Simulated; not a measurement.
A calculation on zinc-blende CdS (metastable phase) returned lattice constant a 5.824 Å, bulk modulus 61.4 GPa, cohesive energy 2.92 eV/atom.

For reference: lattice constant a 5.832 Å (measured, room temperature, not corrected to a static lattice, sources range from 5.818 to 5.832; as tabulated in arXiv:1206.3780); cohesive energy 2.87 eV/atom (measured, zero-point energy (9/8 kB θD) added and atomic spin-orbit splittings removed, spin-orbit-averaged atoms; as tabulated in Albrecht et al. (1997), arXiv:cond-mat/9706128).

Task: Which level of theory produced these numbers?
A. PBEsol
B. r²SCAN-D4
C. PBE0
D. LDA

Result: A, PBEsol

The others give: LDA 5.757 Å, 68.0 GPa, 3.33 eV/atom; r²SCAN-D4 5.856 Å, 62.4 GPa, 2.94 eV/atom; PBE0 5.881 Å, 60.2 GPa, 2.63 eV/atom.

Unless a cell is named, each level is at its own relaxed cell (LDA 23.85, PBE0 25.42, PBEsol 24.70, r²SCAN-D4 25.10 Å³/atom).

The program's density-functional and Hartree–Fock values are scalar-relativistic unless marked +SOC, with PAW data made under PBE.
